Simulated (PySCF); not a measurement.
**OF₂: core binding energies at several levels of theory, part 1 of 3**

How much do the core binding energies of OF₂ (`FOF`) depend on the level of theory, and what does each level cost?

Programs: PySCF 2.14.0, with density-fitted response routines of our own. Each step states its level of theory. These are calculated values for one molecule in the gas phase, unless marked as measured. Atoms count from 0, in the outputs and in this text.

**What was measured.**

Jolly, The use of core electron binding energies as bench marks for the comparison of valence shell ionization potentials, LBL-11396 (1980); values from Bakke, Chen, Jolly 1980 reports, for the gas: F1s binding energy of F0 695.07 eV.

How close the calculation comes is told below.

## Step 1: Starting geometry

3 atoms, charge 0, multiplicity 1; geometry from: GFN2-xTB. The atoms were then displaced at random by about 0.01 Å, so the start is not that level's minimum.

Bonds of the start (Å): F0–O1 1.36, O1–F2 1.35.

## Step 2: Relaxing the molecule at PBE0-D3(BJ)/def2-SVP

What the job is given:

```
{"job": {"xc": "PBE0", "basis": "def2-SVP", "d3": "d3bj", "grid": 1, "shake": 0.01, "kind": "geom"}, "charge": 0, "multiplicity": 1}
F     -1.065650    -0.304490     0.001730
O     -0.003750     0.542760    -0.013700
F      1.075410    -0.273210    -0.007200
```

On the command line:

```sh
> OMP_NUM_THREADS=1 python probes_run.py task.json out
```

This one command runs all jobs of the session in turn.

The program printed:

```text
step   0  E = -274.16899768  max force = 0.022483
step   1  E = -274.16974997  max force = 0.006144
step   2  E = -274.16980403  max force = 0.001692
step   3  E = -274.16981051  max force = 0.000232
optimisation converged
```

Run time: 3 s. Hardware: 1 thread of Arm Neoverse N1, shared host; peak memory 0.24 GiB.

Step by step:

```csv
step,energy from step 0 (eV),largest force component (eV/Å)
0,0.0000,1.1561
1,-0.0205,0.3159
2,-0.0219,0.0870
3,-0.0221,0.0119
```

Close pairs (by a distance rule), those that changed most:

```csv
bond,before (Å),after (Å),change (Å)
O1–F2,1.353,1.380,+0.027
F0–O1,1.359,1.379,+0.020
```

The final coordinates are the input of the step that follows.

```csv
at the end point,value
point group (found at 0.08 Å tolerance),C2v
"rotational constants (GHz, main isotopes)","62.309, 11.259, 9.536"
dipole moment (D),0.22
```

## Step 3: Core-electron binding energies: SCAN, X2C

What the job is given:

```
{"job": {"kind": "xps"}, "charge": 0, "multiplicity": 1}
F     -1.079576    -0.290264     0.017822
O     -0.013474     0.583591    -0.004060
F      1.093490    -0.239632    -0.004462
```

Method: delta-SCF UKS SCAN, pcX-2 on the ionised atom, pcseg-1 elsewhere, spin-free X2C.

The program printed:

```text
ground state, core basis on atom 0 (F), 73 functions
  cycle   1  E = -274.77479066  |g| = 5.65e-01
  cycle   2  E = -274.51591508  |g| = 1.37e+00
  cycle   3  E = -274.81859085  |g| = 1.44e-01
  cycle   4  E = -274.82204300  |g| = 3.10e-02
  cycle   5  E = -274.82202888  |g| = 3.08e-02
  cycle   6  E = -274.82218177  |g| = 6.20e-03
  cycle   7  E = -274.82218796  |g| = 9.27e-04
  cycle   8  E = -274.82218781  |g| = 1.12e-04
  E(ground) = -274.81985557 Eh
hole in F 1s of atom 0
  cycle   1  E = -248.38058519  |g| = 2.57e+00
  cycle   2  E = -247.38268464  |g| = 2.67e+00
  cycle   3  E = -248.33689509  |g| = 1.51e+00
  cycle   4  E = -249.05494969  |g| = 8.08e-01
  cycle   5  E = -249.26725154  |g| = 1.31e-01
  cycle   6  E = -249.27040937  |g| = 8.53e-02
  cycle   7  E = -249.27307581  |g| = 1.46e-02
  cycle   8  E = -249.27315533  |g| = 2.20e-03
  cycle   9  E = -249.27315722  |g| = 7.61e-04
  cycle  10  E = -249.27316005  |g| = 7.91e-04
  cycle  11  E = -249.27316037  |g| = 7.93e-04
  cycle  12  E = -249.27315772  |g| = 4.56e-04
  E(ion) = -249.27755625 Eh   <S^2> = 0.7658   hole on atom = 1.000   binding energy = 695.041 eV
ground state, core basis on atom 1 (O), 73 functions
  cycle   1  E = -274.80999061  |g| = 1.38e-01
  cycle   2  E = -274.79983720  |g| = 2.67e-01
  cycle   3  E = -274.81139205  |g| = 4.70e-02
  cycle   4  E = -274.81165891  |g| = 2.27e-02
  cycle   5  E = -274.81174483  |g| = 3.96e-03
  cycle   6  E = -274.81174963  |g| = 4.00e-04
  E(ground) = -274.80627016 Eh
hole in O 1s of atom 1
  cycle   1  E = -253.99252494  |g| = 2.18e+00
  cycle   2  E = -252.49722959  |g| = 2.78e+00
  cycle   3  E = -254.27672088  |g| = 1.23e+00
  cycle   4  E = -254.72982507  |g| = 3.75e-01
  cycle   5  E = -254.77279735  |g| = 7.63e-02
  cycle   6  E = -254.77466339  |g| = 3.63e-02
  cycle   7  E = -254.77485411  |g| = 3.85e-02
  cycle   8  E = -254.77561323  |g| = 9.79e-03
  cycle   9  E = -254.77585891  |g| = 6.15e-03
  cycle  10  E = -254.77589742  |g| = 1.81e-03
  cycle  11  E = -254.77589855  |g| = 2.81e-04
  E(ion) = -254.77126213 Eh   <S^2> = 0.8416   hole on atom = 1.000   binding energy = 545.180 eV
```

Wall time 3.4 s (1 thread of Arm Neoverse N1, shared host); peak memory 0.27 GiB.

Binding energies by hole, beside the orbital energy of the ground state; the difference holds orbital relaxation and, for a density functional, its self-interaction error:

```csv
hole,stands for,environment,ΔSCF (eV),−ε (eV),⟨S²⟩,measured (eV)
F1s on F0,"F0, F2",fluorine bonded to O,695.04,669.1,0.766,695.07
O1s on O1,O1,oxygen bonded to 2 F,545.18,522.4,0.842,–
```

Measured: gas; Jolly, The use of core electron binding energies as bench marks for the comparison of valence shell ionization potentials, LBL-11396 (1980); values from Bakke, Chen, Jolly 1980.

Each hole run stands for the others of its class of like atoms.

## Step 4: Core holes by ΔSCF: r2SCAN, X2C

What the job is given:

```
{"job": {"kind": "xps", "xc": "r2SCAN"}, "charge": 0, "multiplicity": 1}
F     -1.079576    -0.290264     0.017822
O     -0.013474     0.583591    -0.004060
F      1.093490    -0.239632    -0.004462
```

Method: delta-SCF UKS r2SCAN, pcX-2 on the ionised atom, pcseg-1 elsewhere, spin-free X2C.

The program printed:

```text
ground state, core basis on atom 0 (F), 73 functions
  cycle   1  E = -274.73562622  |g| = 5.10e-01
  cycle   2  E = -274.53317588  |g| = 1.21e+00
  cycle   3  E = -274.77188154  |g| = 1.40e-01
  cycle   4  E = -274.77528674  |g| = 2.27e-02
  cycle   5  E = -274.77531466  |g| = 1.66e-02
  cycle   6  E = -274.77535635  |g| = 5.62e-03
  cycle   7  E = -274.77536102  |g| = 2.75e-04
  E(ground) = -274.77547855 Eh
hole in F 1s of atom 0
  cycle   1  E = -248.33684018  |g| = 2.57e+00
  cycle   2  E = -247.34743377  |g| = 2.68e+00
  cycle   3  E = -248.33627874  |g| = 1.48e+00
  cycle   4  E = -249.01372540  |g| = 8.09e-01
  cycle   5  E = -249.22823824  |g| = 1.30e-01
  cycle   6  E = -249.23145956  |g| = 8.55e-02
  cycle   7  E = -249.23411637  |g| = 1.49e-02
  cycle   8  E = -249.23419930  |g| = 2.89e-03
  cycle   9  E = -249.23420335  |g| = 7.74e-04
  cycle  10  E = -249.23420389  |g| = 2.82e-04
  E(ion) = -249.23422159 Eh   <S^2> = 0.7662   hole on atom = 1.000   binding energy = 695.013 eV
ground state, core basis on atom 1 (O), 73 functions
  cycle   1  E = -274.75729647  |g| = 1.47e-01
  cycle   2  E = -274.74604543  |g| = 2.79e-01
  cycle   3  E = -274.75880811  |g| = 5.32e-02
  cycle   4  E = -274.75917849  |g| = 2.41e-02
  cycle   5  E = -274.75927734  |g| = 4.25e-03
  cycle   6  E = -274.75928023  |g| = 2.52e-04
  E(ground) = -274.76008644 Eh
hole in O 1s of atom 1
  cycle   1  E = -253.95240677  |g| = 2.18e+00
  cycle   2  E = -252.48622643  |g| = 2.75e+00
  cycle   3  E = -254.24799295  |g| = 1.20e+00
  cycle   4  E = -254.67720477  |g| = 3.69e-01
  cycle   5  E = -254.72163383  |g| = 5.61e-02
  cycle   6  E = -254.72274742  |g| = 1.61e-02
  cycle   7  E = -254.72273065  |g| = 2.36e-02
  cycle   8  E = -254.72298248  |g| = 5.49e-03
  cycle   9  E = -254.72304456  |g| = 1.86e-03
  cycle  10  E = -254.72305212  |g| = 3.67e-04
  E(ion) = -254.72400446 Eh   <S^2> = 0.8038   hole on atom = 1.000   binding energy = 545.210 eV
```

Run time: 3.2 s. Hardware: 1 thread of Arm Neoverse N1, shared host; peak memory 0.27 GiB.

Binding energies by hole, beside the orbital energy of the ground state; the difference holds orbital relaxation and, for a density functional, its self-interaction error:

```csv
hole,stands for,environment,ΔSCF (eV),−ε (eV),⟨S²⟩,measured (eV)
F1s on F0,"F0, F2",fluorine bonded to O,695.01,669.2,0.766,695.07
O1s on O1,O1,oxygen bonded to 2 F,545.21,521.9,0.804,–
```

Measured: gas; Jolly, The use of core electron binding energies as bench marks for the comparison of valence shell ionization potentials, LBL-11396 (1980); values from Bakke, Chen, Jolly 1980.

Each hole run stands for the others of its class of like atoms.

## Step 5: Core-electron binding energies: B3LYP, X2C

What the job is given:

```
{"job": {"kind": "xps", "xc": "B3LYP"}, "charge": 0, "multiplicity": 1}
F     -1.079576    -0.290264     0.017822
O     -0.013474     0.583591    -0.004060
F      1.093490    -0.239632    -0.004462
```

Level: delta-SCF UKS B3LYP, pcX-2 on the ionised atom, pcseg-1 elsewhere, spin-free X2C.

The program printed:

```text
ground state, core basis on atom 0 (F), 73 functions
  cycle   1  E = -274.84371358  |g| = 5.67e-01
  cycle   2  E = -274.67034825  |g| = 1.18e+00
  cycle   3  E = -274.89221662  |g| = 1.19e-01
  cycle   4  E = -274.89441950  |g| = 2.13e-02
  cycle   5  E = -274.89447193  |g| = 7.05e-03
  cycle   6  E = -274.89448051  |g| = 2.52e-03
  cycle   7  E = -274.89448091  |g| = 4.15e-04
  E(ground) = -274.89473310 Eh
hole in F 1s of atom 0
  cycle   1  E = -248.46006520  |g| = 2.59e+00
  cycle   2  E = -247.91475879  |g| = 2.49e+00
  cycle   3  E = -248.90352424  |g| = 1.11e+00
  cycle   4  E = -249.12452814  |g| = 8.35e-01
  cycle   5  E = -249.35599608  |g| = 8.78e-02
  cycle   6  E = -249.35809668  |g| = 5.02e-02
  cycle   7  E = -249.35903452  |g| = 4.44e-03
  cycle   8  E = -249.35904835  |g| = 1.75e-03
  cycle   9  E = -249.35905045  |g| = 7.02e-04
  cycle  10  E = -249.35905117  |g| = 2.98e-04
  E(ion) = -249.35926554 Eh   <S^2> = 0.7625   hole on atom = 1.000   binding energy = 694.855 eV
ground state, core basis on atom 1 (O), 73 functions
  cycle   1  E = -274.87747307  |g| = 9.51e-02
  cycle   2  E = -274.87445192  |g| = 1.54e-01
  cycle   3  E = -274.87815501  |g| = 3.09e-02
  cycle   4  E = -274.87827891  |g| = 1.24e-02
  cycle   5  E = -274.87830401  |g| = 2.77e-03
  cycle   6  E = -274.87830429  |g| = 2.88e-04
  E(ground) = -274.87820867 Eh
hole in O 1s of atom 1
  cycle   1  E = -254.07011328  |g| = 2.19e+00
  cycle   2  E = -252.82604180  |g| = 2.71e+00
  cycle   3  E = -254.55312096  |g| = 9.69e-01
  cycle   4  E = -254.80991702  |g| = 3.29e-01
  cycle   5  E = -254.84381002  |g| = 4.19e-02
  cycle   6  E = -254.84448365  |g| = 8.06e-03
  cycle   7  E = -254.84459344  |g| = 5.23e-03
  cycle   8  E = -254.84463529  |g| = 5.51e-03
  cycle   9  E = -254.84467131  |g| = 1.45e-03
  cycle  10  E = -254.84467495  |g| = 3.61e-04
  E(ion) = -254.84459631 Eh   <S^2> = 0.7860   hole on atom = 1.000   binding energy = 545.142 eV
```

Run time: 3.5 s. Hardware: 1 thread of Arm Neoverse N1, shared host; peak memory 0.28 GiB.

Binding energies by hole, beside the orbital energy of the ground state; the difference holds orbital relaxation and, for a density functional, its self-interaction error:

```csv
hole,stands for,environment,ΔSCF (eV),−ε (eV),⟨S²⟩,measured (eV)
F1s on F0,"F0, F2",fluorine bonded to O,694.86,674.6,0.762,695.07
O1s on O1,O1,oxygen bonded to 2 F,545.14,526.8,0.786,–
```

Measured: gas; Jolly, The use of core electron binding energies as bench marks for the comparison of valence shell ionization potentials, LBL-11396 (1980); values from Bakke, Chen, Jolly 1980.

Each hole run stands for the others of its class of like atoms.

## Step 6: X-ray photoelectron lines: PBE0, X2C

What the job is given:

```
{"job": {"kind": "xps", "xc": "PBE0"}, "charge": 0, "multiplicity": 1}
F     -1.079576    -0.290264     0.017822
O     -0.013474     0.583591    -0.004060
F      1.093490    -0.239632    -0.004462
```

Method: delta-SCF UKS PBE0, pcX-2 on the ionised atom, pcseg-1 elsewhere, spin-free X2C.

The program printed:

```text
ground state, core basis on atom 0 (F), 73 functions
  cycle   1  E = -274.57125536  |g| = 5.67e-01
  cycle   2  E = -274.42934245  |g| = 1.09e+00
  cycle   3  E = -274.62126130  |g| = 1.13e-01
  cycle   4  E = -274.62320164  |g| = 2.16e-02
  cycle   5  E = -274.62326096  |g| = 5.40e-03
  cycle   6  E = -274.62326536  |g| = 6.21e-04
  cycle   7  E = -274.62326636  |g| = 6.23e-04
  cycle   8  E = -274.62326612  |g| = 5.86e-05
  E(ground) = -274.62347990 Eh
hole in F 1s of atom 0
  cycle   1  E = -248.20687410  |g| = 2.59e+00
  cycle   2  E = -247.85090908  |g| = 2.35e+00
  cycle   3  E = -248.77523484  |g| = 9.65e-01
  cycle   4  E = -248.91511091  |g| = 7.55e-01
  cycle   5  E = -249.10614742  |g| = 8.26e-02
  cycle   6  E = -249.10836109  |g| = 3.78e-02
  cycle   7  E = -249.10891430  |g| = 3.53e-03
  cycle   8  E = -249.10893078  |g| = 1.78e-03
  cycle   9  E = -249.10893468  |g| = 6.81e-04
  cycle  10  E = -249.10893499  |g| = 3.78e-04
  E(ion) = -249.10911785 Eh   <S^2> = 0.7645   hole on atom = 1.000   binding energy = 694.281 eV
ground state, core basis on atom 1 (O), 73 functions
  cycle   1  E = -274.60769871  |g| = 1.23e-01
  cycle   2  E = -274.60422524  |g| = 1.70e-01
  cycle   3  E = -274.60859936  |g| = 4.24e-02
  cycle   4  E = -274.60885154  |g| = 1.42e-02
  cycle   5  E = -274.60888427  |g| = 1.85e-03
  cycle   6  E = -274.60888532  |g| = 1.01e-04
  E(ground) = -274.60873992 Eh
hole in O 1s of atom 1
  cycle   1  E = -253.81540338  |g| = 2.19e+00
  cycle   2  E = -252.75485365  |g| = 2.59e+00
  cycle   3  E = -254.34093808  |g| = 9.00e-01
  cycle   4  E = -254.56644357  |g| = 2.86e-01
  cycle   5  E = -254.59229199  |g| = 3.48e-02
  cycle   6  E = -254.59286336  |g| = 9.16e-03
  cycle   7  E = -254.59305055  |g| = 5.94e-03
  cycle   8  E = -254.59315486  |g| = 5.66e-03
  cycle   9  E = -254.59319404  |g| = 1.86e-03
  cycle  10  E = -254.59319906  |g| = 4.47e-04
  E(ion) = -254.59308527 Eh   <S^2> = 0.7999   hole on atom = 1.000   binding energy = 544.654 eV
```

Run time: 3.4 s. Hardware: 1 thread of Arm Neoverse N1, shared host; peak memory 0.28 GiB.

The holes in one table. −ε is the ground-state orbital energy:

```csv
hole,stands for,environment,ΔSCF (eV),−ε (eV),⟨S²⟩,measured (eV)
F1s on F0,"F0, F2",fluorine bonded to O,694.28,677.0,0.765,695.07
O1s on O1,O1,oxygen bonded to 2 F,544.65,529.0,0.800,–
```

Measured: gas; Jolly, The use of core electron binding energies as bench marks for the comparison of valence shell ionization potentials, LBL-11396 (1980); values from Bakke, Chen, Jolly 1980.

Each hole run stands for the others of its class of like atoms.

(Continued in part 2 of 3.)
